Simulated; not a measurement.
# C₄H₃Cl: single points with varied inputs

Aim: run C₄H₃Cl under a spread of inputs, and see what each costs and gives.

Computed with an electronic-structure code, Gaussian basis. Level: the settings change from run to run.

## 1. The geometry

The geometry comes from an earlier relaxation with PBE0-D4 in a triple-zeta def2 set; it is a stationary point, not always the lowest conformer.

8 atoms, charge 0, spin multiplicity 1.

Atoms are counted from 1 here; the program's logs count them from 0.

Bond lengths: Cl1–C2 1.734 Å, C2–C3 1.318 Å, C2–H6 1.079 Å, C3–C4 1.430 Å, C3–C5 1.430 Å, C4–C5 1.312 Å, C4–H7 1.078 Å, C5–H8 1.077 Å. Angles: Cl1–C2–C3 121.4°, Cl1–C2–H6 114.7°, C3–C2–H6 123.9°, C2–C3–C4 152.9°, C2–C3–C5 152.5°, C4–C3–C5 54.6°, C3–C4–C5 62.7°, C3–C4–H7 148.5°, C5–C4–H7 148.8°, C3–C5–C4 62.7°, C3–C5–H8 148.3°, C4–C5–H8 149.0°.

As a file:

```xyz
8

Cl   -1.7936    0.9036    1.7923
C    -0.5424    1.1345    0.6137
C     0.0172    0.1123   -0.0030
C     0.9394   -0.4659   -0.9310
C     0.1681   -1.2863   -0.2586
H    -0.2730    2.1645    0.4380
H     1.7170   -0.3241   -1.6633
H    -0.1404   -2.2957   -0.0439
```

## 2. RPBE/def2-mTZVPP

Options: D3(BJ) with three-body dispersion, high accuracy.

in.yaml

```yaml
crystal:
  periodic: [false, false, false]
  atoms:
    - {symbol: Cl, position_ang: [-1.793577, 0.903632, 1.792291]}
    - {symbol: C, position_ang: [-0.542405, 1.134515, 0.613663]}
    - {symbol: C, position_ang: [0.017163, 0.112320, -0.003009]}
    - {symbol: C, position_ang: [0.939392, -0.465910, -0.930956]}
    - {symbol: C, position_ang: [0.168081, -1.286343, -0.258577]}
    - {symbol: H, position_ang: [-0.273003, 2.164469, 0.437985]}
    - {symbol: H, position_ang: [1.716951, -0.324131, -1.663309]}
    - {symbol: H, position_ang: [-0.140403, -2.295652, -0.043889]}
basis:
  gaussian: {orbitals: def2-mTZVPP}
hamiltonian: {xc: {name: RPBE}, dispersion: d3bjatm}
accuracy: high
output: {forces: true}
```

Started as:

```sh
dft run in.yaml --threads 2 --pin off --events-out ev --progress --plain --max-ram 4352MiB
```

The program printed, cut to the lines that bear on the results:

```text
Functional definition: RPBE
  name "RPBE"
  cite "Hammer, Hansen & Nørskov, Phys. Rev. B 59, 7413 (1999) doi:10.1103/PhysRevB.59.7413"
  cite "Perdew, Burke & Ernzerhof, Phys. Rev. Lett. 77, 3865 (1996) doi:10.1103/PhysRevLett.77.3865"
[...]
2400 factors; integrals over basis functions are off by at most 2.1e-8 eV
[...]
mean field -16716.84403791 eV, -614.3326873092 hartree, gradient 4.5e-8 eV, S^2 0.000000; 0 other end points of the search recorded, 0 dependent functions left out
[...]
reference -16716.84404107 eV, -614.3326874255 hartree; 22, 22 occupied and 96, 96 virtual orbitals, 2400 factors
Total energy: -16717.81087042 eV, -614.3682177486 hartree
Atom 0 at    -1.793577     0.903632     1.792291 Å, force    -0.539317    -0.090989     0.508452 eV/Å
Atom 1 at    -0.542405     1.134515     0.613663 Å, force     0.192271     0.365398    -0.154833 eV/Å
Atom 2 at     0.017163     0.112320    -0.003009 Å, force    -0.111138     0.204995     0.123145 eV/Å
Atom 3 at     0.939392    -0.465910    -0.930956 Å, force     0.656293     0.258235    -0.607517 eV/Å
Atom 4 at     0.168081    -1.286343    -0.258577 Å, force    -0.355459    -0.813710     0.275048 eV/Å
Atom 5 at    -0.273003     2.164469     0.437985 Å, force     0.052818     0.262907    -0.029588 eV/Å
Atom 6 at     1.716951    -0.324131    -1.663309 Å, force     0.175493     0.033016    -0.165220 eV/Å
Atom 7 at    -0.140403    -2.295652    -0.043889 Å, force    -0.070960    -0.219853     0.050512 eV/Å
Dipole moment:     0.451844    -0.338753    -0.459138 e Å
```

Wall time 5.5 s (2 threads of Arm Neoverse V2, shared host).

Largest force 0.931 eV/Å, dipole 3.50 D.

## 3. LC-wPBE/6-31++G**

Options: multiplicity 3, atoms shaken by 0.15 Å.

in.yaml

```yaml
crystal:
  periodic: [false, false, false]
  atoms:
    - {symbol: Cl, position_ang: [-1.606618, 0.923670, 1.885162]}
    - {symbol: C, position_ang: [-0.692963, 1.295894, 0.707399]}
    - {symbol: C, position_ang: [-0.057211, 0.231835, 0.148667]}
    - {symbol: C, position_ang: [0.884860, -0.487644, -1.166574]}
    - {symbol: C, position_ang: [0.326742, -1.375862, -0.274435]}
    - {symbol: H, position_ang: [-0.329094, 2.128543, 0.539269]}
    - {symbol: H, position_ang: [1.728633, -0.398579, -1.886915]}
    - {symbol: H, position_ang: [-0.049216, -2.450218, -0.149004]}
basis:
  gaussian: {orbitals: "6-31++G**"}
magnetization: {spin_polarized: true, initial_magnetization: 2}
hamiltonian: {xc: {name: LC-wPBE}}
```

Same command.

The program printed, cut to the lines that bear on the results:

```text
Functional definition: LC-wPBE
  name "LC-wPBE"
  cite "Vydrov & Scuseria, J. Chem. Phys. 125, 234109 (2006) doi:10.1063/1.2409292"
  cite "Heyd & Scuseria, J. Chem. Phys. 120, 7274 (2004) doi:10.1063/1.1668634"
  cite "Ernzerhof & Perdew, J. Chem. Phys. 109, 3313 (1998) doi:10.1063/1.476928"
  cite "Perdew, Burke & Ernzerhof, Phys. Rev. Lett. 77, 3865 (1996) doi:10.1103/PhysRevLett.77.3865"
  parent pbe
[...]
1184 factors; their error is unknown
400 factors; integrals over basis functions are off by at most 3.0e-5 eV
[...]
mean field -16702.25317314 eV, -613.7964829189 hartree, gradient 5.7e-5 eV, S^2 2.121191; 2 other end points of the search recorded, 0 dependent functions left out
reference -16702.25317315 eV, -613.7964829195 hartree; 23, 21 occupied and 94, 96 virtual orbitals, 1184 factors
Total energy: -16702.25317315 eV, -613.7964829195 hartree
```

Wall time 5.5 s (2 threads of Arm Neoverse V2, shared host).

⟨S²⟩ 2.121. The spin excess of 0.12 shows a contaminated determinant.

## 4. B3LYP/ANO-RCC-VTZP

Options: the search for lower states set to full.

in.yaml

```yaml
crystal:
  periodic: [false, false, false]
  atoms:
    - {symbol: Cl, position_ang: [-1.793577, 0.903632, 1.792291]}
    - {symbol: C, position_ang: [-0.542405, 1.134515, 0.613663]}
    - {symbol: C, position_ang: [0.017163, 0.112320, -0.003009]}
    - {symbol: C, position_ang: [0.939392, -0.465910, -0.930956]}
    - {symbol: C, position_ang: [0.168081, -1.286343, -0.258577]}
    - {symbol: H, position_ang: [-0.273003, 2.164469, 0.437985]}
    - {symbol: H, position_ang: [1.716951, -0.324131, -1.663309]}
    - {symbol: H, position_ang: [-0.140403, -2.295652, -0.043889]}
basis:
  gaussian: {orbitals: ANO-RCC-VTZP}
hamiltonian: {xc: {name: B3LYP}}
scf: {lower_state_search: full}
```

Launched as before.

The program printed, cut to the lines that bear on the results:

```text
Functional definition: B3LYP
  name "B3LYP"
  cite "Stephens, Devlin, Chabalowski & Frisch, J. Phys. Chem. 98, 11623 (1994) doi:10.1021/j100096a001"
  cite "Becke, Phys. Rev. A 38, 3098 (1988) doi:10.1103/PhysRevA.38.3098"
  cite "Lee, Yang & Parr, Phys. Rev. B 37, 785 (1988) doi:10.1103/PhysRevB.37.785"
  cite "Vosko, Wilk & Nusair, Can. J. Phys. 58, 1200 (1980) doi:10.1139/p80-159"
[...]
1342 factors; their error is unknown
[...]
mean field -16759.11568229 eV, -615.8861415875 hartree, gradient 8.1e-5 eV, S^2 0.000000; 0 other end points of the search recorded, 0 dependent functions left out
reference -16759.11596969 eV, -615.8861521493 hartree; 22, 22 occupied and 174, 174 virtual orbitals, 1342 factors
Total energy: -16759.11596969 eV, -615.8861521493 hartree
Relativity: scalar
```

Run time: 5.5 s. Hardware: 2 threads of Arm Neoverse V2, shared host.

## 5. PBE/aug-cc-pVDZ

Set apart from the defaults: a grid of angular degree 47, D4 dispersion.

Changes to in.yaml since step 4:

```diff
@@ -12,4 +12,4 @@
 basis:
-  gaussian: {orbitals: ANO-RCC-VTZP}
-hamiltonian: {xc: {name: B3LYP}}
-scf: {lower_state_search: full}
+  gaussian: {orbitals: aug-cc-pVDZ, final_grid: {core_spheres: 20, valence_spheres: 16, degree: 47}}
+hamiltonian: {xc: {name: PBE}, dispersion: d4}
+output: {forces: true}
```

The command is unchanged.

The program printed, cut to the lines that bear on the results:

```text
Functional definition: PBE
  name "PBE"
  cite "Perdew, Burke & Ernzerhof, Phys. Rev. Lett. 77, 3865 (1996) doi:10.1103/PhysRevLett.77.3865"
  parent pbe
[...]
1425 factors; their error is unknown
[...]
mean field -16706.10125490 eV, -613.9378973154 hartree, gradient 3.8e-5 eV, S^2 0.000000; 0 other end points of the search recorded, 0 dependent functions left out
[...]
reference -16706.10133806 eV, -613.9379003714 hartree; 22, 22 occupied and 124, 124 virtual orbitals, 1425 factors
Total energy: -16706.27537741 eV, -613.9442961996 hartree
Atom 0 at    -1.793577     0.903632     1.792291 Å, force    -0.540140    -0.062684     0.511488 eV/Å
Atom 1 at    -0.542405     1.134515     0.613663 Å, force    -0.084688     0.443685     0.116350 eV/Å
Atom 2 at     0.017163     0.112320    -0.003009 Å, force    -0.062415     0.135911     0.070950 eV/Å
Atom 3 at     0.939392    -0.465910    -0.930956 Å, force     0.858172     0.440986    -0.786035 eV/Å
Atom 4 at     0.168081    -1.286343    -0.258577 Å, force    -0.520938    -1.064885     0.413352 eV/Å
Atom 5 at    -0.273003     2.164469     0.437985 Å, force     0.113348     0.543346    -0.065159 eV/Å
Atom 6 at     1.716951    -0.324131    -1.663309 Å, force     0.387099     0.065691    -0.364998 eV/Å
Atom 7 at    -0.140403    -2.295652    -0.043889 Å, force    -0.150439    -0.502050     0.104052 eV/Å
Dipole moment:     0.459558    -0.340711    -0.466675 e Å
```

Run time: 3.8 s. Hardware: 2 threads of Arm Neoverse V2, shared host.

Largest force 1.255 eV/Å, dipole 3.55 D.

## 6. CAM-B3LYP/aug-cc-pVDZ

Set apart from the defaults: multiplicity 3.

Changes to in.yaml since step 5:

```diff
@@ -12,4 +12,5 @@
 basis:
-  gaussian: {orbitals: aug-cc-pVDZ, final_grid: {core_spheres: 20, valence_spheres: 16, degree: 47}}
-hamiltonian: {xc: {name: PBE}, dispersion: d4}
+  gaussian: {orbitals: aug-cc-pVDZ}
+magnetization: {spin_polarized: true, initial_magnetization: 2}
+hamiltonian: {xc: {name: CAM-B3LYP}}
 output: {forces: true}
```

Launched as before.

The program printed, cut to the lines that bear on the results:

```text
Functional definition: CAM-B3LYP
  name "CAM-B3LYP"
  cite "Yanai, Tew & Handy, Chem. Phys. Lett. 393, 51 (2004) doi:10.1016/j.cplett.2004.06.011"
  cite "Iikura, Tsuneda, Yanai & Hirao, J. Chem. Phys. 115, 3540 (2001) doi:10.1063/1.1383587"
  cite "Becke, Phys. Rev. A 38, 3098 (1988) doi:10.1103/PhysRevA.38.3098"
  cite "Lee, Yang & Parr, Phys. Rev. B 37, 785 (1988) doi:10.1103/PhysRevB.37.785"
  cite "Vosko, Wilk & Nusair, Can. J. Phys. 58, 1200 (1980) doi:10.1139/p80-159"
[...]
  # Exact exchange under (alpha + beta erf(omega r))/r, Becke's under what is left of 1/r.
[...]
1475 factors; integrals over basis functions are off by at most 5.4e-4 eV
694 factors; integrals over basis functions are off by at most 6.7e-6 eV
[...]
mean field -16711.20117114 eV, -614.1253157806 hartree, gradient 5.3e-5 eV, S^2 2.034962; 0 other end points of the search recorded, 0 dependent functions left out
[...]
reference -16711.20132788 eV, -614.1253215404 hartree; 23, 21 occupied and 123, 125 virtual orbitals, 1475 factors
Total energy: -16711.20132788 eV, -614.1253215404 hartree
Atom 0 at    -1.793577     0.903632     1.792291 Å, force     0.235217     0.125517    -0.215187 eV/Å
Atom 1 at    -0.542405     1.134515     0.613663 Å, force    -1.541007     2.054693     1.637799 eV/Å
Atom 2 at     0.017163     0.112320    -0.003009 Å, force     2.488901    -5.112060    -2.786850 eV/Å
Atom 3 at     0.939392    -0.465910    -0.930956 Å, force     4.389383     6.151313    -3.708776 eV/Å
Atom 4 at     0.168081    -1.286343    -0.258577 Å, force    -5.405406    -3.862351     4.862219 eV/Å
Atom 5 at    -0.273003     2.164469     0.437985 Å, force    -0.009117     0.368369     0.037957 eV/Å
Atom 6 at     1.716951    -0.324131    -1.663309 Å, force     0.005506     0.238438     0.013700 eV/Å
Atom 7 at    -0.140403    -2.295652    -0.043889 Å, force    -0.163477     0.036081     0.159137 eV/Å
Dipole moment:     0.022981     0.220457    -0.004445 e Å
```

Wall time 8.5 s (2 threads of Arm Neoverse V2, shared host); peak memory 0.62 GiB.

Largest force 8.418 eV/Å, dipole 1.06 D, ⟨S²⟩ 2.035.

## 7. BLYP/def2-TZVPD

Options: D4 dispersion.

Changes to in.yaml since step 6:

```diff
@@ -12,5 +12,3 @@
 basis:
-  gaussian: {orbitals: aug-cc-pVDZ}
-magnetization: {spin_polarized: true, initial_magnetization: 2}
-hamiltonian: {xc: {name: CAM-B3LYP}}
-output: {forces: true}
+  gaussian: {orbitals: def2-TZVPD}
+hamiltonian: {xc: {name: BLYP}, dispersion: d4}
```

Launched as before.

The program printed:

```text
Functional definition: BLYP
  name "BLYP"
  cite "Becke, Phys. Rev. A 38, 3098 (1988) doi:10.1103/PhysRevA.38.3098"
  cite "Lee, Yang & Parr, Phys. Rev. B 37, 785 (1988) doi:10.1103/PhysRevB.37.785"
  parameter beta = 0.0042
  parameter a = 0.04918
  parameter b = 0.132
  parameter c = 0.2533
  parameter d = 0.349
  exchange = b88_x(beta = beta)
  correlation = lyp_c(a = a, b = b, c = c, d = d)
1129 factors; their error is unknown
mean field evaluation 1: about -16702.6440 eV, gradient 7.4e1 eV
mean field evaluation 2: about -16628.1980 eV, gradient 1.5e2 eV
mean field evaluation 4: about -16714.9167 eV, gradient 2.4e1 eV
mean field evaluation 8: about -16716.2811 eV, gradient 5.1e-1 eV
mean field evaluation 16: about -16716.2401 eV, gradient 1.5e-3 eV
mean field -16716.24013952 eV, -614.3104944527 hartree, gradient 3.0e-5 eV, S^2 0.000000; 0 other end points of the search recorded, 0 dependent functions left out
reference -16716.24052047 eV, -614.3105084526 hartree; 22, 22 occupied and 199, 199 virtual orbitals, 1129 factors
Total energy: -16716.62965042 eV, -614.3248087145 hartree
```

Wall time 3.4 s (2 threads of Arm Neoverse V2, shared host).

## 8. BHLYP/cc-pVTZ

Options: charge -1, multiplicity 2, restricted open-shell orbitals, D3(BJ) with three-body dispersion, high accuracy, the search for lower states set to off.

Changes to in.yaml since step 7:

```diff
@@ -12,3 +12,7 @@
 basis:
-  gaussian: {orbitals: def2-TZVPD}
-hamiltonian: {xc: {name: BLYP}, dispersion: d4}
+  gaussian: {orbitals: cc-pVTZ}
+total_charge: -1
+magnetization: {spin_polarized: false, initial_magnetization: 1}
+hamiltonian: {xc: {name: BHLYP}, dispersion: d3bjatm}
+accuracy: high
+scf: {lower_state_search: off}
```

Launched as before.

The program printed, cut to the lines that bear on the results:

```text
Functional definition: BHLYP
  name "BHLYP"
  cite "Becke, J. Chem. Phys. 98, 1372 (1993) doi:10.1063/1.464304"
  cite "Becke, Phys. Rev. A 38, 3098 (1988) doi:10.1103/PhysRevA.38.3098"
  cite "Lee, Yang & Parr, Phys. Rev. B 37, 785 (1988) doi:10.1103/PhysRevB.37.785"
[...]
3329 factors; integrals over basis functions are off by at most 7.4e-9 eV
[...]
mean field -16713.93637828 eV, -614.2258327888 hartree, gradient 9.7e-8 eV, S^2 0.750000; 0 other end points of the search recorded, 0 dependent functions left out
reference -16713.93640660 eV, -614.2258338295 hartree; 23, 22 occupied and 173, 174 virtual orbitals, 3329 factors
Total energy: -16714.17904075 eV, -614.2347504702 hartree
Checks for a lower state left out: stability, starts, cluster_reference, orbital_swaps, neighbouring_geometries, increment
```

Run time: 16 s. Hardware: 2 threads of Arm Neoverse V2, shared host; peak memory 0.93 GiB.

## 9. PBE/6-31G*

This run has charge -1, multiplicity 2, D3(BJ) with three-body dispersion, relativity set to none.

Changes to in.yaml since step 8:

```diff
@@ -12,7 +12,5 @@
 basis:
-  gaussian: {orbitals: cc-pVTZ}
+  gaussian: {orbitals: "6-31G*"}
 total_charge: -1
-magnetization: {spin_polarized: false, initial_magnetization: 1}
-hamiltonian: {xc: {name: BHLYP}, dispersion: d3bjatm}
-accuracy: high
-scf: {lower_state_search: off}
+magnetization: {spin_polarized: true, initial_magnetization: 1}
+hamiltonian: {xc: {name: PBE}, dispersion: d3bjatm, pseudopotentials: {relativity: none}}
```

The command is unchanged.

The program printed:

```text
Functional definition: PBE
  name "PBE"
  cite "Perdew, Burke & Ernzerhof, Phys. Rev. Lett. 77, 3865 (1996) doi:10.1103/PhysRevLett.77.3865"
  parent pbe
  parameter kappa = 0.804
  parameter beta = 0.06672455060314922
  exchange = pbe_x(kappa = kappa, mu = beta*pi^2/3)
  correlation = pbe_c(beta = beta)
1007 factors; their error is unknown
mean field evaluation 1: about -16697.8367 eV, gradient 3.2e1 eV
mean field evaluation 2: about -16674.1051 eV, gradient 6.7e1 eV
mean field evaluation 4: about -16703.1609 eV, gradient 4.8e0 eV
mean field evaluation 8: about -16703.3059 eV, gradient 8.7e-2 eV
mean field evaluation 16: about -16703.2316 eV, gradient 1.1e-4 eV
mean field evaluation 32: about -16701.4108 eV, gradient 3.2e0 eV
mean field -16703.23158174 eV, -613.8324387719 hartree, gradient 6.4e-5 eV, S^2 0.756881; 4 other end points of the search recorded, 0 dependent functions left out
reference -16703.23160862 eV, -613.8324397597 hartree; 23, 22 occupied and 62, 63 virtual orbitals, 1007 factors
Total energy: -16703.40682905 eV, -613.8388789916 hartree
```

It took 2.4 s on 2 threads of Arm Neoverse V2, shared host.

⟨S²⟩ 0.757.

## 10. PBE-QIDH/def2-TZVPD

Set apart from the defaults: charge +1, multiplicity 2, coordinates scaled by 0.92, high accuracy, the search for lower states set to off.

in.yaml

```yaml
crystal:
  periodic: [false, false, false]
  atoms:
    - {symbol: Cl, position_ang: [-1.650091, 0.831341, 1.648908]}
    - {symbol: C, position_ang: [-0.499013, 1.043754, 0.564570]}
    - {symbol: C, position_ang: [0.015790, 0.103335, -0.002768]}
    - {symbol: C, position_ang: [0.864240, -0.428638, -0.856479]}
    - {symbol: C, position_ang: [0.154635, -1.183436, -0.237891]}
    - {symbol: H, position_ang: [-0.251163, 1.991311, 0.402946]}
    - {symbol: H, position_ang: [1.579595, -0.298201, -1.530244]}
    - {symbol: H, position_ang: [-0.129171, -2.112000, -0.040378]}
basis:
  gaussian: {orbitals: def2-TZVPD}
total_charge: 1
magnetization: {spin_polarized: true, initial_magnetization: 1}
hamiltonian: {xc: {name: PBE-QIDH}}
accuracy: high
scf: {lower_state_search: off}
output: {forces: true}
```

The command is unchanged.

The program printed, cut to the lines that bear on the results:

```text
Functional definition: PBE-QIDH
  name "PBE-QIDH"
  cite "Brémond, Sancho-García, Pérez-Jiménez & Adamo, J. Chem. Phys. 141, 031101 (2014) doi:10.1063/1.4890314"
  cite "Perdew, Burke & Ernzerhof, Phys. Rev. Lett. 77, 3865 (1996) doi:10.1103/PhysRevLett.77.3865"
[...]
3421 factors; integrals over basis functions are off by at most 3.7e-9 eV
[...]
mean field -16687.81281526 eV, -613.2658095549 hartree, gradient 6.5e-8 eV, S^2 0.760172; 0 other end points of the search recorded, 0 dependent functions left out
9 core orbitals not correlated: weight in the atoms' cores, before any rotation towards them, 1.000 or more for the frozen orbitals, at most 0.000 for the correlated occupied ones
reference -16687.81281698 eV, -613.2658096183 hartree; 13, 12 occupied and 199, 200 virtual orbitals, 3421 factors
second order -22.51701662 eV of doubles, -0.00000000 eV of singles
[...]
Total energy: -16695.31848919 eV, -613.5416379843 hartree
Atom 0 at    -1.650091     0.831341     1.648908 Å, force    -1.889339    -0.273762     1.785576 eV/Å
Atom 1 at    -0.499013     1.043754     0.564570 Å, force    -4.995475     6.677735     5.309978 eV/Å
Atom 2 at     0.015790     0.103335    -0.002768 Å, force     3.256649    -5.739663    -3.572205 eV/Å
Atom 3 at     0.864240    -0.428638    -0.856479 Å, force     5.251305     4.452835    -4.668267 eV/Å
Atom 4 at     0.154635    -1.183436    -0.237891 Å, force    -4.430984    -5.892532     3.768509 eV/Å
Atom 5 at    -0.251163     1.991311     0.402946 Å, force     1.106536     3.946385    -0.744361 eV/Å
Atom 6 at     1.579595    -0.298201    -1.530244 Å, force     2.913193     0.617139    -2.736892 eV/Å
Atom 7 at    -0.129171    -2.112000    -0.040378 Å, force    -1.211886    -3.788138     0.857663 eV/Å
Dipole moment:     0.526536    -0.311021    -0.528417 e Å
Checks for a lower state left out: starts, cluster_reference, orbital_swaps, neighbouring_geometries, increment
```

Run time: 1.8 min. Hardware: 2 threads of Arm Neoverse V2, shared host; peak memory 1.7 GiB.

Largest force 9.886 eV/Å, ⟨S²⟩ 0.760.

## 11. The runs in one table

```tsv
level	charge	multiplicity	geometry	functions	energy (eV)	time
RPBE/def2-mTZVPP	0	1	relaxed	118	-16717.811	5.5 s
LC-wPBE/6-31++G**	0	3	shaken	117	-16702.253	5.5 s
B3LYP/ANO-RCC-VTZP	0	1	relaxed	196	-16759.116	5.5 s
PBE/aug-cc-pVDZ	0	1	relaxed	146	-16706.275	3.8 s
CAM-B3LYP/aug-cc-pVDZ	0	3	relaxed	146	-16711.201	8.5 s
BLYP/def2-TZVPD	0	1	relaxed	221	-16716.630	3.4 s
BHLYP/cc-pVTZ	-1	2	relaxed	196	-16714.179	16 s
PBE/6-31G*	-1	2	relaxed	85	-16703.407	2.4 s
PBE-QIDH/def2-TZVPD	1	2	scaled	221	-16695.318	1.8 min
```

## 12. Outcome

| quantity | value |
| --- | --- |
| runs | 9 |
| quickest | PBE/6-31G*, 2.4 s |
| slowest | PBE-QIDH/def2-TZVPD, 1.8 min |
| spread of total energies, same state and geometry | 52.8 eV |
| dipole, same state and geometry | 3.50 to 3.55 D |

**Reading.** PBE-QIDH/def2-TZVPD took 45 times as long as PBE/6-31G*. The jobs differ in tasks and options as well as level. The totals spread over 53 eV; they can't be compared across methods or bases. Some of these runs are scalar-relativistic and others not, which shifts the totals of all-electron atoms past neon by eV; core potentials, where a basis has them, take the core out of the total altogether. At the PBE0-D4/def2-TZVP geometry and in the same state, runs without warnings or point charges leave forces up to 1.26 eV/Å (PBE/aug-cc-pVDZ).
